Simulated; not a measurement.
Screening note. Bulk modulus and its pressure derivative give the pressure that a small compression needs; a soft, simple solid makes a sensitive pressure gauge, a stiff one a good anvil or seat.

The yardstick is bcc W. Hydrostatic compression by 2 % of the volume (V₀/V = 1.0204), no change of phase.

Where the numbers come from (unnamed code with an older set of its potentials): B₀, B₀′: PBE, Birch–Murnaghan fit of energy against volume; volume per atom: PBE, relaxed cell.

Runs started from generated or typed cells of the structure named: bcc Fe; fcc Rh; hcp Mg; fcc Ca; bcc W; bcc Na; bcc Rb. Magnetic states: bcc Fe ferromagnetic, the lowest of the collinear orders tried. Spin–orbit coupling is left out unless named.

Working rules: linear estimate = B₀ × compression; P = (B₀/B₀′)[(V₀/V)^B₀′ − 1]; modulus under load = B₀ + B₀′P; relative pressure = P/P_ref.

| crystal | B₀ (GPa) | B₀′ | V (Å³/atom) | measured B₀ (GPa) | linear estimate (GPa) | Murnaghan pressure (GPa) | modulus there (GPa) | pressure (relative) |
|---|---|---|---|---|---|---|---|---|
| bcc Fe | 192 | 5.4 | 11.35 | 174 | 3.8 | 4.097 | 214 | 0.64 |
| fcc Rh | 257 | 5.2 | 14.05 | 271 | 5.1 | 5.472 | 285 | 0.85 |
| hcp Mg | 35.9 | 4.0 | 22.93 | – | 0.72 | 0.7551 | 38.9 | 0.118 |
| fcc Ca | 17.4 | 3.2 | 42.18 | – | 0.35 | 0.1997 | 18.0 | 0.031 |
| bcc W, reference | 304 | 4.3 | 16.14 | – | 6.1 | 6.414 | 332 | 1.00 |
| bcc Na | 7.77 | 3.7 | 36.97 | 7.90 | 0.16 | 0.1629 | 8.37 | 0.025 |
| bcc Rb | 2.78 | 3.8 | 91.19 | – | 0.056 | 0.05835 | 3.00 | 9.1e-3 |

Check the column «Murnaghan pressure (GPa)» against the rules: one row is wrong, and what depends on it inherits the slip. Find and correct it.

The row of fcc Ca shows 0.1997. From its own inputs, P = (17.4/3.2) × (1.0204^3.2 − 1) = 0.3630 GPa. Carried on: modulus there: 17.4 + 3.2 × 0.3630 = 18.6 GPa; relative pressure: 0.3630/6.414 = 0.057. The other rows agree with the rules.

With the correction: Ranking by relative pressure, highest first: bcc W (1.00 ± 0.10), fcc Rh (0.85 ± 0.085), bcc Fe (0.64 ± 0.064), hcp Mg (0.118 ± 0.012), fcc Ca (0.057 ± 0.0057), bcc Na (0.025 ± 0.0025), bcc Rb (9.1e-3 ± 0.00091). The ± follows from allowances picked for this note (B₀ 10 %, B₀′ 0.4), carried to first order and added in quadrature, each row's own inputs moving alone; ≈ joins neighbours closer than their two ± added in quadrature.

B₀, computed minus measured: bcc Fe +10 %, fcc Rh −5 %, bcc Na −2 %.

B₀′ is the least certain number of such a fit, often by half a unit. Where several phases of a formula are at hand, those over 0.1 eV/atom above the lowest were not drawn (by r²SCAN where it compared them, else by the largest value; a layered or molecular lowest phase counts only with a dispersion term); other phases could lie lower still. Each row is the phase named, which need not be the stable one under ambient conditions. Rows were sampled with a lean to familiar crystals, related or not, whatever their agreement with measurement; tables with many equal figures were not kept. Limits of the draw: no layered crystals, B₀′ of 2 to 8; no unfamiliar magnets, and cubic perovskites only if shown or known to be stable. As a rule kept out of such tables: 4f compounds, open-shell compounds run without a Hubbard term, cells found unstable in the tests at hand, cells close to a higher symmetry, and runs set to a pressure or over 12 % in volume from the crystal's fullest run. A dash marks a value that is not given here.

A measured value of the kinds listed is shown where the reference table holds a checked lead value of that kind for the structure, not marked there as doubtful, approximate or recalled, whatever its agreement with ours; values from the Materials Project, the COD, web pages and sources after 2024 are not used, and direct gaps only where our runs find the gap direct. Measured values: bcc Fe B₀ (static lattice; corrected for temperature and zero-point phonon effects), fcc Rh B₀ (static lattice; corrected for temperature and zero-point phonon effects), as given in Levämäki et al. 2014, arXiv:1402.3671. bcc Na B₀ (static lattice; 0 K value with the zero-point phonon effect removed), as given in Mejia-Rodriguez et al. 2018, arXiv:1807.09216.
